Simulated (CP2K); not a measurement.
**PBE0/TZV2P-MOLOPT-PBE0-GTH (core potential) run of CH2S (methanethial)**

What is the vertical singlet–triplet gap of CH2S (methanethial) at PBE0/TZV2P-MOLOPT-PBE0-GTH (core potential)? 

Program for the calculation: CP2K 2026.2.

3 further runs of the same task are left out: 1 that didn't finish, 2 set aside as unsound or not needed.

**What was measured.**

NIST CCCBDB quotes, for the gas: dipole moment 1.65 D.

How close the calculation comes is told below.

### Step 1. The system as given

The species is CH2S (4 atoms), meant as a singlet with charge 0. As SMILES, `C=S`. The shape is that of a PBE0-D4/def2-TZVP optimisation.

Bond lengths: C1–S2 1.599 Å, C1–H3 1.090 Å, C1–H4 1.090 Å. Angles: S2–C1–H3 122.2°, S2–C1–H4 122.2°, H3–C1–H4 115.6°.

### Step 2. The energy at PBE0/TZV2P-MOLOPT-PBE0-GTH (core potential)

gas.inp

```
&GLOBAL
  PROJECT_NAME gas
  RUN_TYPE ENERGY
  PRINT_LEVEL MEDIUM
&END GLOBAL
&FORCE_EVAL
  METHOD QS
  &DFT
    BASIS_SET_FILE_NAME BASIS_MOLOPT_UZH
    BASIS_SET_FILE_NAME BASIS_ADMM_UZH
    POTENTIAL_FILE_NAME POTENTIAL_UZH
    # Quickstep
    &QS
      METHOD GPW
      EPS_DEFAULT 1.0E-10
    &END QS
    # plane-wave cutoff in Ry
    &MGRID
      CUTOFF 400
      REL_CUTOFF 50
      NGRIDS 4
    &END MGRID
    # cluster boundary conditions
    &POISSON
      PERIODIC NONE
      POISSON_SOLVER MULTIPOLE
    &END POISSON
    # self-consistent field
    &SCF
      SCF_GUESS ATOMIC
      EPS_SCF 1.0E-06
      MAX_SCF 50
      &OT
        MINIMIZER DIIS
        PRECONDITIONER FULL_ALL
      &END OT
      &OUTER_SCF
        EPS_SCF 1.0E-06
        MAX_SCF 10
      &END OUTER_SCF
    &END SCF
    &XC
      &XC_FUNCTIONAL
        &PBE
          SCALE_X 0.75
          SCALE_C 1.0
        &END PBE
      &END XC_FUNCTIONAL
      &HF
        FRACTION 0.25
        &SCREENING
          EPS_SCHWARZ 1.0E-09
        &END SCREENING
        &MEMORY
          MAX_MEMORY 1050
        &END MEMORY
      &END HF
    &END XC
    &AUXILIARY_DENSITY_MATRIX_METHOD
      ADMM_TYPE ADMMS
      EXCH_CORRECTION_FUNC PBEX
    &END AUXILIARY_DENSITY_MATRIX_METHOD
    # extra output
    &PRINT
      &MOMENTS
        PERIODIC F
        REFERENCE COM
        MAX_MOMENT 1
      &END MOMENTS
      &MO_CUBES
        NLUMO 5
        NHOMO -1
        WRITE_CUBE F
      &END MO_CUBES
      &HIRSHFELD OFF
      &END HIRSHFELD
    &END PRINT
  &END DFT
  &SUBSYS
    # box in angstrom
    &CELL
      ABC 9.3 7.7 8.7
      PERIODIC NONE
    &END CELL
    &COORD
      C      4.385735     3.711045     4.563270
      S      5.790225     4.201125     5.150570
      H      3.509775     3.567295     5.196540
      H      4.241615     3.498875     3.503460
    &END COORD
    &KIND C
      BASIS_SET ORB TZV2P-MOLOPT-PBE0-GTH-q4
      BASIS_SET AUX_FIT admm-tzp-q4
      POTENTIAL GTH-PBE0-q4
    &END KIND
    &KIND S
      BASIS_SET ORB TZV2P-MOLOPT-PBE0-GTH-q6
      BASIS_SET AUX_FIT admm-tzp-q6
      POTENTIAL GTH-PBE0-q6
    &END KIND
    &KIND H
      BASIS_SET ORB TZV2P-MOLOPT-PBE0-GTH-q1
      BASIS_SET AUX_FIT admm-tzp-q1
      POTENTIAL GTH-PBE0-q1
    &END KIND
  &END SUBSYS
&END FORCE_EVAL
```

Started as:

```sh
$ OMP_NUM_THREADS=1 cp2k.psmp -i gas.inp > gas.out 2>&1
```

Log:

```text
CP2K| version string:                                       CP2K version 2026.2
[...]
 GLOBAL| Method name                                                        CP2K
[...]
 GLOBAL| Run type                                                         ENERGY
[...]
 DFT| Spin restricted Kohn-Sham (RKS) calculation                            RKS
 DFT| Multiplicity                                                             1
[...]
 DFT| Charge                                                                   0
[...]
 FUNCTIONAL| PBE:
 QS| Method:                                                                 GPW
[...]
 QS| Density cutoff [a.u.]:                                                200.0
[...]
 QS| Relative density cutoff [a.u.]:                                        25.0
[...]
                             - Atoms:                                          4
[...]
                             - Spherical basis functions:                     86
[...]
 Number of electrons:                                                         12
[...]
     1 OT DIIS     0.15E+00    1.7     0.18533136       -16.0999098961 -1.61E+01
[...]
    25 OT DIIS     0.15E+00    1.2     0.00000061       -17.0534425228 -3.56E-11
  *** SCF run converged in    25 steps ***
[...]
  Overlap energy of the core charge distribution:               0.00000091616904
  Self energy of the core charge distribution:                -40.02217530975048
  Core Hamiltonian energy:                                     10.40472049083434
  Hartree energy:                                              17.19952272329587
  Exchange-correlation energy:                                 -3.57976614840970
  Hartree-Fock Exchange energy:                                -1.05574519493794
  Total energy:                                               -17.05344252279887
[...]
                     Mulliken Population Analysis
 #  Atom  Element  Kind  Atomic population                           Net charge
       1     C        1          3.966315                              0.033685
       2     S        2          6.196447                             -0.196447
       3     H        3          0.919004                              0.080996
       4     H        3          0.918234                              0.081766
 # Total charge                             12.000000                  0.000000
[...]
  Dipole moment [Debye]
    X= -0.1499280E+01 Y= -0.5275525E+00 Z= -0.6341897E+00  Total=      1.7112423
[...]
 WARNING : did not converge in ot_eigensolver
 number of iterations          299  exceeded maximum
 current gradient / target gradient   1.7944144607635357E-003  /    1.0000000000000001E-005
[...]
 HOMO - LUMO gap [eV] :    4.153107
 ENERGY| Total FORCE_EVAL ( QS ) energy [hartree]            -17.053442522798875
[...]
```

Run time: 33 s. Hardware: 1 thread of Arm Neoverse V2, shared host; peak memory 0.66 GiB.

### Step 3. The triplet, same level

qs.inp

```
&GLOBAL
 PROJECT qs
 RUN_TYPE ENERGY
 PRINT_LEVEL MEDIUM
&END GLOBAL

&FORCE_EVAL
 METHOD Quickstep
 &DFT
  BASIS_SET_FILE_NAME BASIS_MOLOPT_UZH
  BASIS_SET_FILE_NAME BASIS_ADMM_UZH
  POTENTIAL_FILE_NAME POTENTIAL_UZH
  MULTIPLICITY 3
  UKS T
  &QS
   METHOD GPW
   EPS_DEFAULT 1.0E-10
  &END QS
  &MGRID
   CUTOFF 400
   REL_CUTOFF 50
   NGRIDS 4
  &END MGRID
  &POISSON
   PERIODIC NONE
   POISSON_SOLVER MULTIPOLE
  &END POISSON
  &SCF
   SCF_GUESS ATOMIC
   EPS_SCF 1.0E-06
   MAX_SCF 150
   ADDED_MOS 10
   &DIAGONALIZATION
    ALGORITHM STANDARD
   &END DIAGONALIZATION
   &MIXING
    METHOD DIRECT_P_MIXING
    ALPHA 0.4
   &END MIXING
  &END SCF
  &XC
   &XC_FUNCTIONAL
    &PBE
     SCALE_X 0.75
     SCALE_C 1.0
    &END PBE
   &END XC_FUNCTIONAL
   &HF
    FRACTION 0.25
    &SCREENING
     EPS_SCHWARZ 1.0E-09
    &END SCREENING
    &MEMORY
     MAX_MEMORY 1050
    &END MEMORY
   &END HF
  &END XC
  &AUXILIARY_DENSITY_MATRIX_METHOD
   ADMM_TYPE ADMMS
   EXCH_CORRECTION_FUNC PBEX
  &END AUXILIARY_DENSITY_MATRIX_METHOD
  &PRINT
   &MOMENTS
    PERIODIC F
    REFERENCE COM
    MAX_MOMENT 1
   &END MOMENTS
   &MO ON
    ENERGIES T
    OCCUPATION_NUMBERS T
    NDIGITS 6
    &EACH
     QS_SCF 0
    &END EACH
    ADD_LAST NUMERIC
   &END MO
   &HIRSHFELD OFF
   &END HIRSHFELD
  &END PRINT
 &END DFT
 &SUBSYS
  &CELL
   ABC 9.3 7.7 8.7
   PERIODIC NONE
  &END CELL
  &COORD
   C     -0.096100    -0.033540    -0.040190
   S      1.308390     0.456540     0.547110
   H     -0.972060    -0.177290     0.593080
   H     -0.240220    -0.245710    -1.100000
  &END COORD
  &TOPOLOGY
   &CENTER_COORDINATES
   &END CENTER_COORDINATES
  &END TOPOLOGY
  &KIND C
   BASIS_SET ORB TZV2P-MOLOPT-PBE0-GTH-q4
   BASIS_SET AUX_FIT admm-tzp-q4
   POTENTIAL GTH-PBE0-q4
  &END KIND
  &KIND S
   BASIS_SET ORB TZV2P-MOLOPT-PBE0-GTH-q6
   BASIS_SET AUX_FIT admm-tzp-q6
   POTENTIAL GTH-PBE0-q6
  &END KIND
  &KIND H
   BASIS_SET ORB TZV2P-MOLOPT-PBE0-GTH-q1
   BASIS_SET AUX_FIT admm-tzp-q1
   POTENTIAL GTH-PBE0-q1
  &END KIND
 &END SUBSYS
&END FORCE_EVAL
```

Started as:

```sh
$ OMP_NUM_THREADS=1 cp2k.psmp qs.inp > qs.out
```

Log:

```text
CP2K| version string:                                       CP2K version 2026.2
[...]
 GLOBAL| Method name                                                        CP2K
[...]
 GLOBAL| Run type                                                         ENERGY
[...]
 DFT| Spin unrestricted (spin-polarized) Kohn-Sham calculation               UKS
 DFT| Multiplicity                                                             3
[...]
 DFT| Charge                                                                   0
[...]
 FUNCTIONAL| PBE:
 QS| Method:                                                                 GPW
[...]
 QS| Density cutoff [a.u.]:                                                200.0
[...]
 QS| Relative density cutoff [a.u.]:                                        25.0
[...]
                             - Atoms:                                          4
[...]
                             - Spherical basis functions:                     86
[...]
 Number of electrons:                                                          7
[...]
     1 P_Mix/Diag. 0.40E+00    3.7     0.65819467       -16.0977349879 -1.61E+01
[...]
    20 DIIS/Diag.  0.57E-06    3.2     0.00000078       -16.9949241061 -3.38E-12
  *** SCF run converged in    20 steps ***
[...]
  Overlap energy of the core charge distribution:               0.00000091616904
  Self energy of the core charge distribution:                -40.02217530975048
  Core Hamiltonian energy:                                     10.55537515406972
  Hartree energy:                                              17.14579106414918
  Exchange-correlation energy:                                 -3.60372676339539
  Hartree-Fock Exchange energy:                                -1.07018916733884
  Total energy:                                               -16.99492410609677
[...]
  Ideal and single determinant S**2 :                    2.000000       2.010571
[...]
                     Mulliken Population Analysis
 #  Atom  Element  Kind  Atomic population (alpha,beta) Net charge  Spin moment
       1     C        1         2.410370     1.690134    -0.100505     0.720236
       2     S        2         3.628692     2.433326    -0.062018     1.195366
       3     H        3         0.480430     0.438221     0.081349     0.042209
       4     H        3         0.480508     0.438318     0.081174     0.042190
 # Total charge and spin        7.000000     5.000000    -0.000000     2.000000
[...]
  Dipole moment [Debye]
    X= -0.5329209E+00 Y= -0.1867013E+00 Z= -0.2245023E+00  Total=      0.6076704
 ENERGY| Total FORCE_EVAL ( QS ) energy [hartree]            -16.994924106096768
[...]
```

It took 66 s on 1 thread of Arm Neoverse V2, shared host; peak memory 0.86 GiB.

### Step 4. What came out

Level: PBE0/TZV2P-MOLOPT-PBE0-GTH (core potential).

```
                                        quantity         value
                           singlet: total energy  -17.05344 Eh
                          singlet: dipole moment        1.71 D
                            singlet: HOMO energy      -6.62 eV
                            singlet: LUMO energy      -2.47 eV
                          singlet: HOMO–LUMO gap       4.15 eV
                           triplet: total energy  -16.99492 Eh
                          triplet: dipole moment        0.61 D
     triplet: HOMO energy (highest over α and β)      -5.01 eV
      triplet: LUMO energy (lowest over α and β)      -4.00 eV
                                   triplet: ⟨S²⟩         2.011
vertical energy of the triplet above the singlet      1.592 eV
```

In words: At this shape the triplet lies 1.59 eV (154 kJ/mol) above the singlet. At PBE0/TZV2P-MOLOPT-PBE0-GTH: Experiment gives 1.65 D for the dipole moment (NIST CCCBDB), so the computed value is 0.06 D (4 %) too high.
